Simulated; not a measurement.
CsI, first-principles data

CsI:
Space group Pm-3m (No. 221); a = b = c = 4.5071 Å, α = β = γ = 90.00°

```
atom  site  symmetry       x       y       z
----  ----  --------  ------  ------  ------
Cs      1a      m-3m  0.0000  0.0000  0.0000
I       1b      m-3m  0.5000  0.5000  0.5000
```

Space group Pm-3m (No. 221), CsCl type; conventional cell a = b = c = 4.5071 Å, α = β = γ = 90.00°.

Method: plane-wave PAW PBEsol. Structure relaxed to zero pressure with the same functional. Other levels are named where they apply.

Cell and energy:

Volume per atom: 45.78 Å³
Density: 4.71 g/cm³
Formation energy from the elements (no fitted shifts): -1543 meV/atom

Electronic structure:

* **Band gap**: 3.85 eV (indirect)
* **Valence-band maximum**: at M
* **Conduction-band minimum**: at Γ
* **Smallest direct gap on the standard path**: 3.92 eV
* **Electron effective mass**: 0.27 mₑ (isotropic)
* **Electron effective mass with spin–orbit coupling**: 0.26 mₑ (isotropic)
* **Hole effective mass**: 0.37, 2.6, 2.6 mₑ (principal values)
* **Hole effective mass with spin–orbit coupling, band 1 of 2 at the edge**: 3.5 along [100], 1.7 along [110], 1.3 along [111] (mₑ)
* **Hole effective mass with spin–orbit coupling, band 2 of 2 at the edge**: 0.39 along [100], 0.45 along [110], 0.48 along [111] (mₑ)
* **HSE06 gap on the PBEsol cell**: 5.04 eV
* **Gap with spin–orbit coupling**: 3.59 eV

Mechanics:

- Bulk modulus (Birch–Murnaghan fit) = 12.8 GPa
- Pressure derivative B′ = 5.3

Measured values beside these (the calculation is for a static lattice, so differences also hold thermal and zero-point effects unless the basis says static lattice):

| quantity | measured | PBEsol | basis and source |
|---|---|---|---|
| gap (eV) | 6.20 | 3.85 (3.59 with spin–orbit coupling); HSE06 5.04 | temperature not stated; as given in arXiv:cond-mat/9809176 |
| ΔH_f (eV/atom) | -1.80 | -1.54 | room temperature; 298 K; as given in Amanda Wang, Ryan Kingsbury, Matthew McDermott et al., Scientific Reports (2021), doi:10.1038/s41598-021-94550-5 |

The PBEsol relaxation kept the symmetry of its start. The references are the lowest solids computed at this level, not always the standard phases. Spin–orbit coupling is left out wherever it is not named.

Potentials: the later of the program's two PAW sets.
